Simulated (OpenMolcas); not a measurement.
# quartet OH, step by step

Wanted: a series of 9 runs (ROHF/3-21G, CASSCF(7,5)/3-21G, CASPT2(7,5)/3-21G, CASPT2[IPEA 0](7,5)/3-21G, SC-NEVPT2(7,5)/3-21G, PC-NEVPT2(7,5)/3-21G, MC-PDFT[tPBE](7,5)/3-21G, MRCI(7,5)/3-21G, and more) of quartet OH. 

The calculation is run with OpenMolcas 26.06.

**What is known from experiment.**

The best established values for the free radical concern the A ²Σ⁺–X ²Π transition. Comb-referenced laser-induced fluorescence on a cold molecular beam puts the v = 0 origin of A at 971954529.2 MHz for ¹⁶OH and at 973940524.8 MHz for ¹⁶OD, the latter with errors of 0.021 and 0.062 MHz [1]. These are origins of an effective Hamiltonian written in N². The stretch is softer in A than in X, so zero-point energy lowers the origin by roughly 280 cm⁻¹ in OH and 200 cm⁻¹ in OD relative to the difference between the potential minima.

For OD, a fit to earlier term values gives 32528.873 cm⁻¹, counted from the lowest X level [2]. This is about 42 cm⁻¹ above the beam value because the zero of energy differs.

The rotational constants of A (v = 0) are 508601.5809 ± 0.0053 MHz for OH and 271124.841 ± 0.013 MHz for OD [1]. For X (v = 0), a global fit from earlier work gives 555661.4693 and 296158.6891 MHz [1], while another set based on earlier data has 18.5504 and 9.8831 cm⁻¹ [2]. The two OH values differ by about 0.016 cm⁻¹, probably through the form of the Hamiltonian. The spin-orbit constant of X in OH, also from earlier data, is −139.0746 cm⁻¹ [2].

Hyperfine constants of A (v = 0) come from fits that join the beam lines to earlier splittings. For the proton, b_F is 772.077 ± 0.026 MHz and c is 161.732 ± 0.068 MHz; for the deuteron they are 118.468 ± 0.020 and 24.863 ± 0.056 MHz, with eQq₀ = 0.277 ± 0.026 MHz [1]. The ratios of H to D, near 6.5, are those expected from the nuclear moments.

The D ²Σ⁻ state was measured by vacuum-ultraviolet Fourier-transform absorption in discharges through water vapour and helium. Counted from the lowest X level, its v = 0 and v = 1 origins are 81798.3457 ± 0.0084 and 84361.745 ± 0.033 cm⁻¹ in OH, and 81904.8700 ± 0.0092 and 83813.5024 ± 0.0059 cm⁻¹ in OD [2]. The vibrational intervals are thus 2563.40 and 1908.63 cm⁻¹. In OD, B is 8.22893 ± 0.00045 cm⁻¹ for v = 0 and 8.0568 ± 0.0059 cm⁻¹ for v = 1 [2].

Matrix values are less direct. The OH stretch lies at 3548.5 cm⁻¹ in irradiated, carbon-doped solid argon at 10 K [4]. A harmonic frequency for the free radical should be roughly 190 cm⁻¹ higher, mostly through anharmonicity, with some 20 cm⁻¹ due to the matrix. In solid neon at 7 K, OH from photolysed trace water shows sharp lines at 308 and 283 nm [3], which match the 0–0 and 1–0 bands of A–X.

The most doubtful value for structural comparison is B = 15.201 ± 0.014 cm⁻¹ for D (v = 0) in OH, a locally perturbed level fitted with higher-order terms [2]. It is about two per cent below what mass scaling from OD gives.

Sources

[1] "Precision spectra of $A\, ^2\Sigma^+,v'=0 \leftarrow X\, ^2\Pi_{3/2},v''=0,J''=3/2$ transitions in $^{16}$OH and $^{16}$OD" (2018, arXiv:1805.10194)
[2] "High-resolution one-photon absorption spectroscopy of the $D\,{}^2\Sigma^- \leftarrow X\,{}^2\Pi$ system of radical OH and OD" (2017, arXiv:1709.02509)
[3] "Can neutral and ionized PAHs be carriers of the UV extinction bump and the diffuse interstellar bands?" (2011, arXiv:1108.2972)
[4] "Laboratory experiments on the low temperature formation of carbonaceous grains in the ISM" (2017, arXiv:1710.08445)

This is context; the session makes no direct comparison.

### 1 The structure to begin with

The species is OH (2 atoms), meant as a quartet with charge 0. As SMILES of the parent species, `[OH]`. Geometry: relaxed at GFN2-xTB. That shape belongs to the parent species and isn't relaxed for this state.

Bond lengths: O1–H2 0.963 Å.

### 2 The energy at ROHF/3-21G (run 1)

step1.inp reads:

```
&GATEWAY
BasLib
$CurrDir
Coord
2
angstrom
O        0.411770      -0.131830       0.212430
H       -0.411770       0.131830      -0.212430
Basis
3-21G
Group
NoSym
&SEWARD
&SCF
UHF
Spin
4
PrOrbitals
1 1
&RASSCF
FileOrb
$Project.UnaOrb
Spin
4
Nactel
3 0 0
Inactive
3
Ras2
3
OutOrbitals
Canonical
OrbListing
Nothing
```

The basis set 3-21G is read from a file made from the Basis Set Exchange's data (not shown).

The run is started by

```sh
$ export MOLCAS_MEM=1860
$ pymolcas step1.inp > step1.log
```

The log of the run, cut to the lines that bear on the results:

```text
--- Start Module: gateway ---
[...]
--- Stop Module: gateway /rc=_RC_ALL_IS_WELL_ ---
[...]
      Basis functions           11
[...]
--- Start Module: scf ---
[...]
       Convergence after  12 Iterations
[...]
::    Total SCF energy                                -74.7008552017
[...]
      Total spin, S                                     1.5009108806
[...]
--- Stop Module: scf /rc=_RC_ALL_IS_WELL_ ---
--- Start Module: rasscf ---
[...]
      Number of active orbitals                  3
[...]
      Spin quantum number                      1.5
[...]
      Active orbitals                            3
[...]
      Number of CSFs                             1
[...]
      Number of root(s) required                 1
[...]
      Convergence after  6 iterations
[...]
      printout of CI-coefficients larger than  0.05 for root  1
      energy=     -74.697201
      conf/sym  111     Coeff  Weight
             1  uuu   1.00000 1.00000
      Natural orbitals and occupation numbers for root  1
      sym 1:   1.000000   1.000000   1.000000
      ************************************************************************************************************************
      *                                                    Final results                                                     *
[...]
::    RASSCF root number  1 Total energy:    -74.69720123
[...]
      Total electronic charge=    9.000000
      Total            charge=   -0.000000
[...]
      Dipole Moment (debye):
      Origin of the operator (angstrom)=    0.3630   -0.1162    0.1872
                   X=  1.8294E+00               Y= -5.8569E-01               Z=  9.4377E-01           Total=  2.1402E+00
      Quadrupole Moment (debye*angstrom):
[...]
--- Stop Module: rasscf /rc=_RC_ALL_IS_WELL_ ---
[...]
```

It took 2.2 s on 1 thread of Arm Neoverse V1, shared host; peak memory 0.37 GiB.

### 3 A single-point energy at CASSCF(7,5)/3-21G (run 2)

step2.input reads:

```
&gateway
  baslib
  $CurrDir
  coord
  2
  angstrom
  O        0.411770      -0.131830       0.212430
  H       -0.411770       0.131830      -0.212430
  basis
  3-21G
  group
  NoSym

&seward

&rasscf
  fileorb
  $CurrDir/step1.RasOrb
  spin
  4
  nactel
  7 0 0
  inactive
  1
  ras2
  5
  orblisting
  Nothing
  orbappear
  Compact
```

The basis set 3-21G is read from a file made from the Basis Set Exchange's data (not shown).

The run is started by

```sh
$ export MOLCAS_MEM=1860
$ pymolcas step2.input > step2.log
```

The log of the run, cut to the lines that bear on the results:

```text
--- Start Module: gateway ---
[...]
--- Stop Module: gateway /rc=_RC_ALL_IS_WELL_ ---
--- Start Module: seward ---
[...]
      Basis functions           11
--- Stop Module: seward /rc=_RC_ALL_IS_WELL_ ---
--- Start Module: rasscf ---
[...]
      Number of active orbitals                  5
[...]
      Spin quantum number                      1.5
[...]
      Active orbitals                            5
[...]
      Number of CSFs                            10
[...]
      Number of root(s) required                 1
[...]
 ###    WARNING: Problems in orbital optimization.                           ###
 ###############################################################################
  Warning: In symmetry  1, orbital p=   2 has diagonal density matrix element D(p,p) close to two. (2 - D(p,p))=  3.383960E-13
[...]
 ###    WARNING: Problems in orbital optimization.                           ###
 ###############################################################################
  Warning: In symmetry  1, orbital p=   2 has diagonal density matrix element D(p,p) close to two. (2 - D(p,p))=  1.403322E-13
[...]
 ###    WARNING: Problems in orbital optimization.                           ###
 ###############################################################################
  Warning: In symmetry  1, orbital p=   2 has diagonal density matrix element D(p,p) close to two. (2 - D(p,p))=  1.341149E-13
[...]
      Convergence after  4 iterations
[...]
      printout of CI-coefficients larger than  0.05 for root  1
      energy=     -74.697201
      conf/sym  11111     Coeff  Weight
             1  22uuu   1.00000 1.00000
      Natural orbitals and occupation numbers for root  1
      sym 1:   2.000000   2.000000   1.000000   1.000000   1.000000
      ************************************************************************************************************************
      *                                                    Final results                                                     *
[...]
::    RASSCF root number  1 Total energy:    -74.69720123
[...]
      Total electronic charge=    9.000000
      Total            charge=   -0.000000
[...]
      Dipole Moment (debye):
      Origin of the operator (angstrom)=    0.3630   -0.1162    0.1872
                   X=  1.8294E+00               Y= -5.8569E-01               Z=  9.4377E-01           Total=  2.1402E+00
      Quadrupole Moment (debye*angstrom):
[...]
--- Stop Module: rasscf /rc=_RC_ALL_IS_WELL_ ---
[...]
```

Run time: 1.6 s. Hardware: 1 thread of Arm Neoverse V1, shared host; peak memory 0.37 GiB.

Runs 3 to 4 aren't shown in full; the table further down has their settings and results.

### 4 A single-point energy at SC-NEVPT2(7,5)/3-21G (run 5)

step5.input reads:

```
* HO NEVPT2

&GATEWAY
 BASLIB
 $CurrDir
 COORD
 2
 angstrom
 O        0.411770      -0.131830       0.212430
 H       -0.411770       0.131830      -0.212430
 BASIS
 3-21G
 GROUP
 NoSym

&SEWARD

&RASSCF
 FILEORB
 $CurrDir/step2.RasOrb
 SPIN
 4
 NACTEL
 7 0 0
 INACTIVE
 1
 RAS2
 5
 ORBLISTING
 Nothing
 ORBAPPEAR
 Compact

&CASPT2
 SC-NEVPT2
 FROZEN
 1
```

The basis set 3-21G is read from a file made from the Basis Set Exchange's data (not shown).

The run is started by

```sh
$ export MOLCAS_MEM=1860
$ pymolcas step5.input > step5.log
```

The log of the run, cut to the lines that bear on the results:

```text
--- Start Module: gateway ---
[...]
--- Stop Module: gateway /rc=_RC_ALL_IS_WELL_ ---
[...]
      Basis functions           11
[...]
--- Start Module: rasscf ---
[...]
      Number of active orbitals                  5
[...]
      Spin quantum number                      1.5
[...]
      Active orbitals                            5
[...]
      Number of CSFs                            10
[...]
      Number of root(s) required                 1
[...]
 ###    WARNING: Problems in orbital optimization.                           ###
 ###############################################################################
  Warning: In symmetry  1, orbital p=   2 has diagonal density matrix element D(p,p) close to two. (2 - D(p,p))= -8.881784E-16
[...]
 ###    WARNING: Problems in orbital optimization.                           ###
 ###############################################################################
  Warning: In symmetry  1, orbital p=   2 has diagonal density matrix element D(p,p) close to two. (2 - D(p,p))=  8.881784E-16
[...]
      Convergence after  4 iterations
[...]
      printout of CI-coefficients larger than  0.05 for root  1
      energy=     -74.697201
      conf/sym  11111     Coeff  Weight
             1  22uuu   1.00000 1.00000
      Natural orbitals and occupation numbers for root  1
      sym 1:   2.000000   2.000000   1.000000   1.000000   1.000000
      ************************************************************************************************************************
      *                                                    Final results                                                     *
[...]
::    RASSCF root number  1 Total energy:    -74.69720123
[...]
      Total electronic charge=    9.000000
      Total            charge=   -0.000000
[...]
      Dipole Moment (debye):
      Origin of the operator (angstrom)=    0.3630   -0.1162    0.1872
                   X=  1.8294E+00               Y= -5.8569E-01               Z=  9.4377E-01           Total=  2.1402E+00
      Quadrupole Moment (debye*angstrom):
[...]
--- Stop Module: rasscf /rc=_RC_ALL_IS_WELL_ ---
--- Start Module: caspt2 ---
[...]
      E2 (Variational):          -0.0530037667
[...]
      E2 (Variational):          -0.0523696484
      Total energy:             -74.7495708755
[...]
      Reference weight:           0.99001
[...]
::    SC-NEVPT2 Root  1     Total energy:    -74.74957088
[...]
--- Stop Module: caspt2 /rc=_RC_ALL_IS_WELL_ ---
[...]
```

Wall time 1.7 s (1 thread of Arm Neoverse V1, shared host); peak memory 0.37 GiB.

Runs 6 to 8 aren't shown in full; the table further down has their settings and results.

### 5 The energy at MRACPF(7,5)/3-21G (run 9)

step9.inp reads:

```
* HO MR-ACPF
>>> EXPORT MOLCAS_PRINT=2

&GATEWAY
  BASLIB = $CurrDir
  COORD
  2
  angstrom
  O        0.411770      -0.131830       0.212430
  H       -0.411770       0.131830      -0.212430
  BASIS = 3-21G
  GROUP = NoSym

&SEWARD

&RASSCF
  FILEORB = $CurrDir/step2.RasOrb
  SPIN = 4
  NACTEL = 7 0 0
  INACTIVE = 1
  RAS2 = 5
  ORBLISTING = Nothing
  ORBAPPEAR = Compact

&MOTRA
  LUMORB
  FROZEN = 1

&GUGA
  ELECTRONS = 7
  SPIN = 4
  INACTIVE = 0
  ACTIVE = 5
  CIALL = 1

&MRCI
  ACPF
```

The basis set 3-21G is read from a file made from the Basis Set Exchange's data (not shown).

The run is started by

```sh
$ export MOLCAS_MEM=1860
$ pymolcas step9.inp > step9.log
```

The log of the run, cut to the lines that bear on the results:

```text
--- Start Module: gateway ---
[...]
--- Stop Module: gateway /rc=_RC_ALL_IS_WELL_ ---
[...]
      Basis functions           11
[...]
      Number of active orbitals                  5
[...]
      Spin quantum number                      1.5
[...]
      Active orbitals                            5
[...]
      Number of CSFs                            10
[...]
      Number of root(s) required                 1
[...]
 ###    WARNING: Problems in orbital optimization.                           ###
 ###############################################################################
  Warning: In symmetry  1, orbital p=   2 has diagonal density matrix element D(p,p) close to two. (2 - D(p,p))= -8.881784E-16
[...]
 ###    WARNING: Problems in orbital optimization.                           ###
 ###############################################################################
  Warning: In symmetry  1, orbital p=   2 has diagonal density matrix element D(p,p) close to two. (2 - D(p,p))=  8.881784E-16
[...]
      Convergence after  4 iterations
[...]
      printout of CI-coefficients larger than  0.05 for root  1
      energy=     -74.697201
      conf/sym  11111     Coeff  Weight
             1  22uuu   1.00000 1.00000
      Natural orbitals and occupation numbers for root  1
      sym 1:   2.000000   2.000000   1.000000   1.000000   1.000000
      ************************************************************************************************************************
      *                                                    Final results                                                     *
[...]
::    RASSCF root number  1 Total energy:    -74.69720123
[...]
      Dipole Moment (debye):
      Origin of the operator (angstrom)=    0.3630   -0.1162    0.1872
                   X=  1.8294E+00               Y= -5.8569E-01               Z=  9.4377E-01           Total=  2.1402E+00
      Quadrupole Moment (debye*angstrom):
[...]
--- Start Module: guga ---
[...]
--- Stop Module: guga /rc=_RC_ALL_IS_WELL_ ---
--- Start Module: mrci ---
[...]
       USE THE DEFAULT ACPF G-VALUE GFAC=  0.28571428571428570
[...]
    MR ACPF CALCULATION.
[...]
            REFERENCE CI ENERGY:   -74.69720123
[...]
        ACPF CORRELATION ENERGY:    -0.06630759
                    ACPF ENERGY:   -74.76350882
[...]
      Total electronic charge=    9.000000
      Total            charge=    0.000000
[...]
  ACPF State   1     Total energy:    -74.76350882
[...]
--- Stop Module: mrci /rc=_RC_ALL_IS_WELL_ ---
[...]
```

Wall time 1.8 s (1 thread of Arm Neoverse V1, shared host); peak memory 0.37 GiB.

### 6 Overview of the runs

| run | level | active rule | inactive | energy (Eh) | dipole moment (D) of the reference | wall time |
| --- | --- | --- | --- | --- | --- | --- |
| 1 | ROHF/3-21G | – | – | -74.697201 | 2.14 | 2.2 s |
| 2 | CASSCF(7,5)/3-21G | full valence | 1 | -74.697201 | 2.14 | 1.6 s |
| 3 | CASPT2(7,5)/3-21G | full valence | 1 | -74.757452 | 2.14 | 1.7 s |
| 4 | CASPT2[IPEA 0](7,5)/3-21G | full valence | 1 | -74.759077 | 2.14 | 1.7 s |
| 5 | SC-NEVPT2(7,5)/3-21G | full valence | 1 | -74.749571 | 2.14 | 1.7 s |
| 6 | PC-NEVPT2(7,5)/3-21G | full valence | 1 | -74.750205 | 2.14 | 1.7 s |
| 7 | MC-PDFT[tPBE](7,5)/3-21G | full valence | 1 | -74.889810 | 2.14 | 1.9 s |
| 8 | MRCI(7,5)/3-21G | full valence | 1 | -74.762735 | 2.14 | 1.8 s |
| 9 | MRACPF(7,5)/3-21G | full valence | 1 | -74.763509 | 2.14 | 1.8 s |

### 7 What came out

| quantity | value |
| --- | --- |
| run 9, MRACPF(7,5)/3-21G: total energy | -74.76351 Eh |
| run 9, MRACPF(7,5)/3-21G: dipole moment (CASSCF density) | 2.14 D |

In words: Below the ROHF energy at the same shape and in the same basis (3-21G): CASSCF(7,5) +0.0 mEh; CASPT2(7,5) -60.3 mEh; CASPT2[IPEA 0](7,5) -61.9 mEh; SC-NEVPT2(7,5) -52.4 mEh; PC-NEVPT2(7,5) -53.0 mEh; MRCI(7,5) -65.5 mEh. Active-space methods hold only the correlation inside their space unless a perturbation or CI step follows. All runs together took 16 s, the longest 2.2 s.
